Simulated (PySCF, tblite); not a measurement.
# C₃H₃N: changes of charge

Wanted: changes of charge for C₃H₃N (`C=CC#N`).

Computed with tblite 0.8.0 and PySCF 2.14.0 and routines of our own; the level stands in each step. Atoms count from 0.

**What is known from experiment.**

Vinyl cyanide (C₃H₃N), free molecule: rotational constants, level spacings and dipole moment

Q: What are the rotational constants of the ground vibrational state?
A: For the main isotopologue in the gas, rotational spectroscopy gives A = 49850.69655 ± 0.00043 MHz, B = 4971.212565 ± 0.000037 MHz and C = 4513.828516 ± 0.000039 MHz, quoted from earlier work [1]. These constants include zero-point motion, whose effect is far larger than the stated uncertainties. A calculated equilibrium geometry therefore needs a vibrational correction before the comparison means anything at this precision.

Q: How do the constants change when the molecule vibrates?
A: Coupled fits to laboratory spectra, largely broadband and taken at room temperature, show shifts in both directions [1]. In the ν₁₀ state all three constants fall, to A = 49550.03 ± 0.63, B = 4965.6692 ± 0.0098 and C = 4509.6228 ± 0.0013 MHz [1]. In the combination state ν₁₁ + ν₁₅ they rise, to 49890.72 ± 0.61, 4992.6723 ± 0.0070 and 4531.6029 ± 0.0013 MHz [1]. The largest changes are in A, which is 51864.336 ± 0.036 MHz in 2ν₁₅ but 47990.329 ± 0.047 MHz in 3ν₁₁ [1]. The ν₁₄ state lies between these two, at 50344.872 ± 0.021 MHz [1].

Q: Which vibrational energies are known from the same spectra?
A: Perturbations in the rotational spectrum fix the spacings between interacting levels very closely. The ν₁₁ + ν₁₅ level lies 2.391494 ± 0.000005 cm⁻¹ above ν₁₀, and 2ν₁₁ + ν₁₅ lies 6.44502 ± 0.00003 cm⁻¹ above ν₁₀ + ν₁₁ [1]. Above 2ν₁₅, ν₁₄ follows at 18.31812 ± 0.00002 cm⁻¹ and 3ν₁₁ at 23.16415 ± 0.00003 cm⁻¹ [1]. These are differences between anharmonic levels, not fundamental frequencies. Harmonic calculations can easily err by more than the smaller gaps, and may even reverse the order of the levels.

Q: What is the dipole moment?
A: The larger component, μₐ, is 3.815 ± 0.012 D from earlier laboratory work [2]. The smaller one, μ_b, is less settled: laboratory determinations quoted from 1985 and 2011 gave 0.894 ± 0.068 D and 0.687 ± 0.008 D [2]. Relative intensities of a-type and b-type lines from the cold interstellar cloud TMC-1 give 0.80 ± 0.03 D, with μₐ held at the laboratory value [2].

Q: Which value of μ_b suits a comparison best?
A: The astronomical study finds that the previously derived μ_b cannot reproduce its b-type intensities [2]. Its own result lies between the 1985 and 2011 values, and differs from the 2011 one by more than the combined uncertainties. Until the disagreement is resolved, a calculated μ_b is better set against the range of these three values than against the one with the smallest stated error.

Sources

[1] "Laboratory Characterization and Astrophysical Detection of Vibrationally Excited States of Vinyl Cyanide in Orion-KL" (2014, arXiv:1407.4363)
[2] "CN and CCH derivatives of ethylene and ethane: Confirmation of the detection of CH$_3$CH$_2$CCH in TMC-1" (2024, arXiv:2404.07585)

This is context; the session makes no direct comparison.

## 1. The system as given

7 atoms, charge 0, multiplicity 1; geometry from: start built from the parent or by distance geometry.

## 2. Optimising the geometry with GFN2-xTB

Job settings and geometry (Å):

```
{"job": {"kind": "relax", "xc": "GFN2-xTB", "basis": "xTB"}, "charge": 0, "multiplicity": 1}
C     -0.995700     0.245000    -0.020600
C      0.100600    -0.441000    -0.055800
C      1.430400     0.098200     0.069700
N      2.476300     0.568000     0.111500
H     -1.038700     1.325000     0.089300
H     -1.973600    -0.268800    -0.106400
H      0.007300    -1.516600    -0.141700
```

Started as:

```sh
$ OMP_NUM_THREADS=1 python redox_run.py task.json out
```

This one command runs all jobs of the session in turn.

Standard output:

```text
step      E/eV     max force
  0    -293.54047    2.784
  1    -293.55668    2.340
  2    -293.60657    0.971
  3    -293.59824    1.941
  4    -293.62004    0.346
  5    -293.62599    0.346
  6    -293.63372    0.281
  7    -293.63574    0.179
  8    -293.63748    0.141
  9    -293.63892    0.185
 10    -293.63985    0.109
 11    -293.64030    0.066
 12    -293.64053    0.056
 13    -293.64067    0.053
 14    -293.64077    0.036
 15    -293.64087    0.036
 16    -293.64101    0.050
 17    -293.64117    0.062
 18    -293.64135    0.059
 19    -293.64152    0.037
 20    -293.64164    0.040
 21    -293.64168    0.028
 22    -293.64169    0.010
```

Relaxation path: (the energy doesn't fall at every step)

| step | energy from step 0 (eV) | largest force (eV/Å) |
| --- | --- | --- |
| 0 | 0.0000 | 2.7841 |
| 1 | -0.0162 | 2.3399 |
| 2 | -0.0661 | 0.9706 |
| 3 | -0.0578 | 1.9413 |
| 4 | -0.0796 | 0.3458 |
| 5 | -0.0855 | 0.3465 |
| 6 | -0.0932 | 0.2808 |
| 7 | -0.0953 | 0.1792 |
| 8 | -0.0970 | 0.1409 |
| 9 | -0.0984 | 0.1848 |
| 10 | -0.0994 | 0.1085 |
| 11 | -0.0998 | 0.0660 |
| 12 | -0.1001 | 0.0560 |
| 13 | -0.1002 | 0.0526 |
| 14 | -0.1003 | 0.0361 |
| 15 | -0.1004 | 0.0360 |
| 16 | -0.1005 | 0.0505 |
| 17 | -0.1007 | 0.0621 |
| 18 | -0.1009 | 0.0589 |
| 19 | -0.1010 | 0.0374 |
| 20 | -0.1012 | 0.0396 |
| 21 | -0.1012 | 0.0277 |
| 22 | -0.1012 | 0.0096 |

Distances of close pairs at the start and the end, largest changes first:

| bond | before (Å) | after (Å) | change (Å) |
| --- | --- | --- | --- |
| C0–C1 | 1.294 | 1.328 | +0.034 |
| C0–H5 | 1.108 | 1.077 | -0.031 |
| C1–C2 | 1.440 | 1.411 | -0.029 |
| C0–H4 | 1.086 | 1.078 | -0.009 |
| C2–N3 | 1.147 | 1.146 | -0.001 |
| C1–H6 | 1.083 | 1.083 | -0.000 |

The end geometry stands in the next job.

## 3. Infrared spectrum with GFN2-xTB

Job settings and geometry (Å):

```
{"job": {"kind": "ir", "xc": "GFN2-xTB", "basis": "xTB"}, "charge": 0, "multiplicity": 1}
C     -1.015405     0.248020    -0.018477
C      0.099421    -0.472764    -0.049594
C      1.381636     0.108302     0.047604
N      2.428011     0.569507     0.127125
H     -0.990897     1.320887     0.080401
H     -1.985515    -0.213411    -0.091576
H      0.089417    -1.550732    -0.149640
```

Standard output:

```text
mode    cm-1     km/mol
  1     217.5      4.71
  2     321.6      3.86
  3     555.2      5.30
  4     675.1      7.18
  5     905.2      6.68
  6     908.2      3.41
  7     991.4     27.95
  8    1064.5      0.13
  9    1253.0      0.10
 10    1395.1      1.79
 11    1661.5      5.46
 12    2377.8    126.84
 13    3053.8      9.85
 14    3105.6      6.40
 15    3135.9     20.77
ZPE 129.324  H(298)-E 143.002  G(298)-E 61.129 kJ/mol  S 274.60 J/(mol K)
```

The strongest bands and the atoms that carry them (share of the mass-weighted mode):

| cm⁻¹ | km/mol | atoms |
| --- | --- | --- |
| 675 | 7.2 | C1 33 %, C2 28 %, H5 17 %, H4 13 % |
| 905 | 6.7 | H5 57 %, C0 19 %, H6 13 % |
| 991 | 27.9 | H4 47 %, H6 45 % |
| 1662 | 5.5 | C1 49 %, C0 43 % |
| 2378 | 126.8 | C2 60 %, N3 39 % |
| 3054 | 9.8 | H6 92 % |
| 3106 | 6.4 | H4 55 %, H5 40 % |
| 3136 | 20.8 | H5 52 %, H4 37 % |

## 4. Geometry optimisation at PBE0-D3(BJ)/def2-SVP

Settings changed since step 3:

```diff
@@ -1,2 +1,2 @@
-{"job": {"kind": "ir", "xc": "GFN2-xTB", "basis": "xTB"}, "charge": 0, "multiplicity": 1}
+{"job": {"xc": "PBE0", "basis": "def2-SVP", "d3": "d3bj", "grid": 1, "kind": "geom"}, "charge": 0, "multiplicity": 1}
 C     -1.015405     0.248020    -0.018477
```

Standard output:

```text
step   0  E = -170.49662676  max force = 0.031412
step   1  E = -170.49794046  max force = 0.001683
step   2  E = -170.49794509  max force = 0.000196
optimisation converged
```

Wall time 8.6 s (1 thread of Intel Xeon Platinum 8259CL at 2.50GHz, shared host).

Step by step:

| step | energy from step 0 (eV) | largest force component (eV/Å) |
| --- | --- | --- |
| 0 | 0.0000 | 1.6153 |
| 1 | -0.0357 | 0.0865 |
| 2 | -0.0359 | 0.0101 |

Distances of close pairs at the start and the end, largest changes first:

| bond | before (Å) | after (Å) | change (Å) |
| --- | --- | --- | --- |
| C1–C2 | 1.411 | 1.429 | +0.018 |
| C0–H5 | 1.077 | 1.092 | +0.015 |
| C0–H4 | 1.078 | 1.093 | +0.015 |
| C2–N3 | 1.146 | 1.160 | +0.013 |
| C1–H6 | 1.083 | 1.095 | +0.012 |
| C0–C1 | 1.328 | 1.338 | +0.010 |

The end geometry stands in the next job.

| at the end point | value |
| --- | --- |
| point group (found at 0.08 Å tolerance) | Cs |
| rotational constants (GHz, main isotopes) | 50.375, 4.945, 4.503 |
| dipole moment (D) | 3.84 |

## 5. Harmonic vibrations (C3H3N): PBE0-D3(BJ)/def2-SVP

Job settings and geometry (Å):

```
{"job": {"xc": "PBE0", "basis": "def2-SVP", "d3": "d3bj", "grid": 2, "kind": "hessian"}, "charge": 0, "multiplicity": 1}
C     -1.026216     0.252331    -0.013764
C      0.100059    -0.469412    -0.047852
C      1.401831     0.112546     0.044956
N      2.464863     0.569887     0.119234
H     -1.006365     1.340003     0.088354
H     -2.000050    -0.236549    -0.088307
H      0.071078    -1.558983    -0.150278
```

Standard output:

```text
coarse grid: 6184 points
cycle   1  E = -170.4367723185  dE =  3.882e-01  |g| = 3.819e-01  |ddm| = 2.922e+00
cycle   2  E = -170.3007848525  dE =  1.360e-01  |g| = 8.663e-01  |ddm| = 9.283e-01
cycle   3  E = -170.4741467500  dE = -1.734e-01  |g| = 6.269e-02  |ddm| = 6.320e-01
cycle   4  E = -170.4750872637  dE = -9.405e-04  |g| = 2.312e-02  |ddm| = 7.660e-02
cycle   5  E = -170.4752169506  dE = -1.297e-04  |g| = 7.049e-03  |ddm| = 2.664e-02
cycle   6  E = -170.4752308235  dE = -1.387e-05  |g| = 2.100e-03  |ddm| = 8.812e-03
cycle   7  E = -170.4752318870  dE = -1.064e-06  |g| = 5.710e-04  |ddm| = 2.174e-03
final grid: 60736 points
cycle   8  E = -170.4979609807  dE = -1.003e-05  |g| = 4.061e-03  |ddm| = 1.665e-02
cycle   9  E = -170.4979617730  dE = -7.924e-07  |g| = 3.825e-03  |ddm| = 7.505e-03
cycle  10  E = -170.4979655324  dE = -3.759e-06  |g| = 6.393e-04  |ddm| = 3.538e-03
cycle  11  E = -170.4979656180  dE = -8.563e-08  |g| = 2.273e-04  |ddm| = 5.941e-04
cycle  12  E = -170.4979656297  dE = -1.170e-08  |g| = 6.119e-05  |ddm| = 2.068e-04
cycle  13  E = -170.4979656304  dE = -6.810e-10  |g| = 2.671e-05  |ddm| = 6.291e-05
cycle  14  E = -170.4979656306  dE = -1.944e-10  |g| = 3.697e-06  |ddm| = 2.830e-05
cycle  15  E = -170.4979656306  dE = -5.457e-12  |g| = 4.359e-07  |ddm| = 4.807e-06
converged SCF energy = -170.4979656306

mode    cm-1
  1     232.3
  2     352.9
  3     575.1
  4     714.9
  5     897.5
  6     984.0
  7    1005.5
  8    1098.7
  9    1297.1
 10    1419.9
 11    1710.3
 12    2393.0
 13    3180.8
 14    3204.3
 15    3292.7
ZPE 133.736  H(298)-E 147.133  G(298)-E 65.699 kJ/mol  S 273.13 J/(mol K)
```

Run time: 64 s. Hardware: 1 thread of Intel Xeon Platinum 8259CL at 2.50GHz, shared host; peak memory 1.1 GiB.

Zero-point energy 133.74 kJ/mol (xTB gave 129.32).

## 6. Single point (C₃H₃N): wB97X-D3(BJ)/ma-def2-TZVP

Geometry: PBE0-D3(BJ)/def2-SVP.

Settings changed since step 5:

```diff
@@ -1,2 +1,2 @@
-{"job": {"xc": "PBE0", "basis": "def2-SVP", "d3": "d3bj", "grid": 2, "kind": "hessian"}, "charge": 0, "multiplicity": 1}
+{"job": {"kind": "sp", "xc": "wB97X", "basis": "ma-def2-TZVP", "d3": "d3bj", "grid": 2}, "charge": 0, "multiplicity": 1}
 C     -1.026216     0.252331    -0.013764
```

Standard output:

```text
coarse grid: 6184 points
cycle   1  E = -170.9100342745  dE =  4.939e-01  |g| = 4.758e-01  |ddm| = 2.054e+00
cycle   2  E = -170.8585662126  dE =  5.147e-02  |g| = 7.455e-01  |ddm| = 7.839e-01
cycle   3  E = -170.9720694575  dE = -1.135e-01  |g| = 3.298e-02  |ddm| = 3.914e-01
cycle   4  E = -170.9724752030  dE = -4.057e-04  |g| = 1.010e-02  |ddm| = 7.327e-02
cycle   5  E = -170.9725053152  dE = -3.011e-05  |g| = 6.010e-03  |ddm| = 1.720e-02
cycle   6  E = -170.9725146684  dE = -9.353e-06  |g| = 1.085e-03  |ddm| = 6.969e-03
final grid: 60736 points
cycle   7  E = -170.9601989654  dE = -2.263e-05  |g| = 1.772e-03  |ddm| = 5.961e-02
cycle   8  E = -170.9601994140  dE = -4.486e-07  |g| = 1.336e-03  |ddm| = 4.298e-03
cycle   9  E = -170.9601997592  dE = -3.453e-07  |g| = 5.317e-04  |ddm| = 1.014e-03
cycle  10  E = -170.9601998150  dE = -5.574e-08  |g| = 2.063e-04  |ddm| = 3.911e-04
cycle  11  E = -170.9601998241  dE = -9.131e-09  |g| = 2.952e-05  |ddm| = 1.955e-04
converged SCF energy = -170.9601998241
```

Wall time 9.2 s (1 thread of Intel Xeon Platinum 8259CL at 2.50GHz, shared host); peak memory 0.58 GiB.

Orbitals, density, ELF and potential are computed afterwards from the orbital file.

Frontier orbitals at wB97X/ma-def2-TZVP, with the share of their density that lies nearest to each atom:

| orbital | energy (eV) | lies on |
| --- | --- | --- |
| HOMO | -10.79 | C0, C1 about 27 % each; N3 27 %; C2 10 % |
| LUMO | 0.31 | C0 27 %; C1 20 %; N3 15 % |

ELF in a plane through or near 7 of the atoms.

Ten even steps from '0' (0.00) to '9' (1.00):
```
0000000000000000000000000000
0000000000000000000000000000
0000000000000000000000000000
0000000000003552000000000000
0000000000059998500000000000
0000000000079999700000000000
0000000100059999400010000000
0000012343247996204897100000
0001345676675535449999600000
0004677784198248579999800000
0016895384568575439999600000
0027996478653136456665100000
0016899877630049996300000000
0003688754410179998400000000
0000244422100179999400000000
0000000000000028985100000000
0000000000000000110000000000
0000000000000000000000000000
0000000000000000000000000000
0000000000000000000000000000
```
The map spans 10.2 Å across and 8.3 Å up, centred on the molecule. Atoms in the plane (x, y in Å): C0 (1.0, -0.3), C1 (-0.1, 0.5), C2 (-1.4, -0.1), N3 (-2.5, -0.5), H4 (1.0, -1.4), H5 (2.0, 0.2), H6 (0.0, 1.6).

log10 of the density (e/Å³) in the same plane.

Values, 10 rows by 14 columns:
```
-4.0 -4.0 -4.0 -4.0 -4.0 -4.0 -4.0 -4.0 -4.0 -4.0 -4.0 -4.0 -4.0 -4.0
-4.0 -4.0 -4.0 -4.0 -4.0 -3.7 -3.1 -2.9 -3.3 -4.0 -4.0 -4.0 -4.0 -4.0
-4.0 -4.0 -4.0 -3.6 -3.2 -2.5 -1.6 -1.3 -1.9 -3.2 -3.8 -4.0 -4.0 -4.0
-4.0 -3.7 -2.9 -2.2 -1.9 -1.4 -0.4  0.3 -1.0 -2.0 -2.3 -3.0 -4.0 -4.0
-3.8 -2.7 -1.8 -0.9 -0.4 -0.2  0.1  0.8 -0.3 -0.4 -0.9 -2.1 -3.4 -4.0
-3.4 -2.2 -0.9  0.5  0.5  1.4  0.0  0.1  1.6  0.1 -0.6 -2.0 -3.3 -4.0
-3.5 -2.3 -1.1  0.1 -0.1 -0.6 -1.2 -0.7  0.2 -0.6 -1.6 -2.7 -3.8 -4.0
-4.0 -3.0 -2.2 -1.5 -1.6 -1.9 -2.3 -1.5 -0.8 -1.4 -2.5 -3.6 -4.0 -4.0
-4.0 -4.0 -3.4 -3.0 -3.0 -3.2 -3.4 -2.8 -2.5 -2.8 -3.6 -4.0 -4.0 -4.0
-4.0 -4.0 -4.0 -4.0 -4.0 -4.0 -4.0 -4.0 -4.0 -4.0 -4.0 -4.0 -4.0 -4.0
```
The map spans 10.2 Å across and 8.3 Å up, centred on the molecule. Atoms in the plane (x, y in Å): C0 (1.0, -0.3), C1 (-0.1, 0.5), C2 (-1.4, -0.1), N3 (-2.5, -0.5), H4 (1.0, -1.4), H5 (2.0, 0.2), H6 (0.0, 1.6).

On the surface of density 0.002 e/bohr³ the electrostatic potential runs from -1.76 V near N3 to 1.58 V near H6.

## 7. Single point (C3H3N+ (doublet)): wB97X-D3(BJ)/ma-def2-TZVP

Geometry: PBE0-D3(BJ)/def2-SVP, that of another charge or spin state.

Settings changed since step 6:

```diff
@@ -1,2 +1,2 @@
-{"job": {"kind": "sp", "xc": "wB97X", "basis": "ma-def2-TZVP", "d3": "d3bj", "grid": 2}, "charge": 0, "multiplicity": 1}
+{"job": {"kind": "sp", "xc": "wB97X", "basis": "ma-def2-TZVP", "d3": "d3bj", "grid": 2}, "charge": 1, "multiplicity": 2}
 C     -1.026216     0.252331    -0.013764
```

Standard output:

```text
final grid: 60736 points
cycle   1  E = -170.5533284833  dE = -2.950e-02  |g| = 1.200e-01  |ddm| = 2.961e-01
cycle   2  E = -170.5583668870  dE = -5.038e-03  |g| = 6.707e-02  |ddm| = 1.355e-01
cycle   3  E = -170.5605461469  dE = -2.179e-03  |g| = 1.726e-02  |ddm| = 4.728e-02
cycle   4  E = -170.5607726274  dE = -2.265e-04  |g| = 9.217e-03  |ddm| = 1.715e-02
cycle   5  E = -170.5608980791  dE = -1.255e-04  |g| = 5.870e-03  |ddm| = 1.214e-02
cycle   6  E = -170.5609580731  dE = -5.999e-05  |g| = 1.786e-03  |ddm| = 9.605e-03
cycle   7  E = -170.5609687496  dE = -1.068e-05  |g| = 7.403e-04  |ddm| = 5.179e-03
cycle   8  E = -170.5609710150  dE = -2.265e-06  |g| = 4.208e-04  |ddm| = 1.958e-03
cycle   9  E = -170.5609717909  dE = -7.759e-07  |g| = 1.805e-04  |ddm| = 1.337e-03
cycle  10  E = -170.5609719442  dE = -1.532e-07  |g| = 7.564e-05  |ddm| = 6.640e-04
cycle  11  E = -170.5609719657  dE = -2.157e-08  |g| = 3.445e-05  |ddm| = 2.405e-04
cycle  12  E = -170.5609719686  dE = -2.840e-09  |g| = 1.862e-05  |ddm| = 6.704e-05
converged SCF energy = -170.5609719686
```

It took 13 s on 1 thread of Intel Xeon Platinum 8259CL at 2.50GHz, shared host; peak memory 0.6 GiB.

## 8. Relaxing the molecule with GFN2-xTB

This step treats C3H3N+ (doublet), labelled `[CH2][CH+]C#N` (the label fixes atoms and charge, not where charge and spin sit).

Job settings and geometry (Å):

```
{"job": {"kind": "relax", "xc": "GFN2-xTB", "basis": "xTB"}, "charge": 1, "multiplicity": 2}
C     -1.010000     0.246200    -0.019000
C      0.089300    -0.460800    -0.070900
C      1.419300     0.104900     0.048100
N      2.462400     0.584500     0.098600
H     -1.009600     1.336200     0.099700
H     -2.011000    -0.238300    -0.097100
H      0.071500    -1.553200    -0.161300
```

Standard output:

```text
step      E/eV     max force
  0    -278.19578    1.690
  1    -278.19532    3.534
  2    -278.24150    0.463
  3    -278.25174    0.326
  4    -278.26272    0.427
  5    -278.26619    0.265
  6    -278.26968    0.181
  7    -278.27154    0.110
  8    -278.27178    0.065
  9    -278.27221    0.091
 10    -278.27260    0.132
 11    -278.27296    0.108
 12    -278.27317    0.052
 13    -278.27335    0.059
 14    -278.27361    0.110
 15    -278.27407    0.142
 16    -278.27483    0.144
 17    -278.27593    0.246
 18    -278.27800    0.243
 19    -278.26319    1.037
 20    -278.28721    0.701
 21    -278.29425    0.335
 22    -278.30211    0.362
 23    -278.31089    0.376
 24    -278.31581    0.176
 25    -278.31969    0.193
 26    -278.32130    0.212
 27    -278.32630    0.325
 28    -278.32899    0.237
 29    -278.33081    0.167
 30    -278.33238    0.164
 31    -278.33379    0.256
 32    -278.33463    0.208
 33    -278.33505    0.091
 34    -278.33521    0.040
 35    -278.33530    0.064
 36    -278.33538    0.066
 37    -278.33543    0.039
 38    -278.33545    0.010
 39    -278.33545    0.005
```

The steps of the relaxation: (not every step is listed)

| step | energy from step 0 (eV) | largest force (eV/Å) |
| --- | --- | --- |
| 0 | 0.0000 | 1.6903 |
| 1 | 0.0005 | 3.5342 |
| 2 | -0.0457 | 0.4625 |
| 3 | -0.0560 | 0.3258 |
| 4 | -0.0669 | 0.4270 |
| 5 | -0.0704 | 0.2650 |
| 6 | -0.0739 | 0.1814 |
| 7 | -0.0758 | 0.1099 |
| 8 | -0.0760 | 0.0647 |
| 10 | -0.0768 | 0.1318 |
| 12 | -0.0774 | 0.0517 |
| 14 | -0.0778 | 0.1104 |
| 16 | -0.0790 | 0.1439 |
| 18 | -0.0822 | 0.2426 |
| 20 | -0.0914 | 0.7012 |
| 22 | -0.1063 | 0.3623 |
| 24 | -0.1200 | 0.1756 |
| 26 | -0.1255 | 0.2124 |
| 28 | -0.1332 | 0.2374 |
| 30 | -0.1366 | 0.1638 |
| 32 | -0.1388 | 0.2081 |
| 34 | -0.1394 | 0.0396 |
| 35 | -0.1395 | 0.0637 |
| 36 | -0.1396 | 0.0660 |
| 37 | -0.1396 | 0.0386 |
| 38 | -0.1397 | 0.0099 |
| 39 | -0.1397 | 0.0049 |

Distances of close pairs at the start and the end, largest changes first:

| bond | before (Å) | after (Å) | change (Å) |
| --- | --- | --- | --- |
| C1–C2 | 1.450 | 1.414 | -0.036 |
| C0–H5 | 1.115 | 1.092 | -0.023 |
| C0–C1 | 1.308 | 1.324 | +0.016 |
| C2–N3 | 1.149 | 1.140 | -0.009 |
| C0–H4 | 1.096 | 1.091 | -0.005 |
| C1–H6 | 1.096 | 1.098 | +0.002 |

The next job starts from the end point, and lists it.

## 9. Harmonic vibrations with GFN2-xTB

Job settings and geometry (Å):

```
{"job": {"kind": "ir", "xc": "GFN2-xTB", "basis": "xTB"}, "charge": 1, "multiplicity": 2}
C     -1.016734     0.255855    -0.017369
C      0.102824    -0.450735    -0.031441
C      1.411795     0.083665    -0.060281
N      2.448092     0.546496     0.045959
H     -1.088586     1.307303     0.264859
H     -1.977788    -0.175096    -0.304891
H      0.132265    -1.547856     0.001352
```

Standard output:

```text
mode    cm-1     km/mol
  1     229.1      5.02
  2     324.6      6.59
  3     463.5     18.92
  4     581.9     31.19
  5     771.7     49.14
  6     821.1     19.90
  7     897.9    112.27
  8     961.2     22.14
  9    1091.9      5.90
 10    1228.9    189.16
 11    1524.9      9.67
 12    2350.3     38.99
 13    2864.7    125.68
 14    2933.1    210.03
 15    2950.7    233.99
ZPE 119.599  H(298)-E 133.798  G(298)-E 49.513 kJ/mol  S 282.69 J/(mol K)
```

The strongest bands and the atoms that carry them (share of the mass-weighted mode):

| cm⁻¹ | km/mol | atoms |
| --- | --- | --- |
| 582 | 31.2 | H5 29 %, C2 27 %, C1 22 %, H4 18 % |
| 772 | 49.1 | H6 28 %, H5 26 %, H4 21 %, C0 13 % |
| 898 | 112.3 | H4 39 %, H5 20 %, C0 18 % |
| 1229 | 189.2 | H5 45 %, H4 45 % |
| 2350 | 39.0 | C2 59 %, N3 41 % |
| 2865 | 125.7 | H6 91 % |
| 2933 | 210.0 | H5 71 %, H4 18 % |
| 2951 | 234.0 | H4 75 %, H5 20 % |

## 10. Geometry optimisation at PBE0-D3(BJ)/def2-SVP

This step treats C₃H₃N+ (doublet), labelled `[CH2][CH+]C#N` (the label fixes atoms and charge, not where charge and spin sit).

Settings changed since step 9:

```diff
@@ -1,2 +1,2 @@
-{"job": {"kind": "ir", "xc": "GFN2-xTB", "basis": "xTB"}, "charge": 1, "multiplicity": 2}
+{"job": {"xc": "PBE0", "basis": "def2-SVP", "d3": "d3bj", "grid": 1, "kind": "geom"}, "charge": 1, "multiplicity": 2}
 C     -1.016734     0.255855    -0.017369
```

Standard output:

```text
step   0  E = -170.09642196  max force = 0.095395
step   1  E = -170.10481218  max force = 0.030334
step   2  E = -170.10811455  max force = 0.008414
step   3  E = -170.10870136  max force = 0.012924
step   4  E = -170.10909314  max force = 0.001977
step   5  E = -170.10914071  max force = 0.001595
step   6  E = -170.10916817  max force = 0.001154
step   7  E = -170.10917260  max force = 0.000235
optimisation converged
```

Wall time 30 s (1 thread of Intel Xeon Platinum 8259CL at 2.50GHz, shared host).

Along the way:

| step | energy from step 0 (eV) | largest force component (eV/Å) |
| --- | --- | --- |
| 0 | 0.0000 | 4.9054 |
| 1 | -0.2283 | 1.5598 |
| 2 | -0.3182 | 0.4327 |
| 3 | -0.3341 | 0.6646 |
| 4 | -0.3448 | 0.1017 |
| 5 | -0.3461 | 0.0820 |
| 6 | -0.3468 | 0.0593 |
| 7 | -0.3470 | 0.0121 |

Distances of close pairs at the start and the end, largest changes first:

| bond | before (Å) | after (Å) | change (Å) |
| --- | --- | --- | --- |
| C0–C1 | 1.324 | 1.402 | +0.078 |
| C2–N3 | 1.140 | 1.179 | +0.039 |
| C1–C2 | 1.414 | 1.389 | -0.026 |
| C0–H4 | 1.091 | 1.097 | +0.006 |
| C0–H5 | 1.092 | 1.097 | +0.005 |
| C1–H6 | 1.098 | 1.100 | +0.002 |

The next job starts from the end point, and lists it.

| at the end point | value |
| --- | --- |
| point group (found at 0.08 Å tolerance) | Cs |
| rotational constants (GHz, main isotopes) | 45.491, 5.004, 4.508 |
| ⟨S²⟩ | 0.774 |

(Part 1 of 2 ends here.)
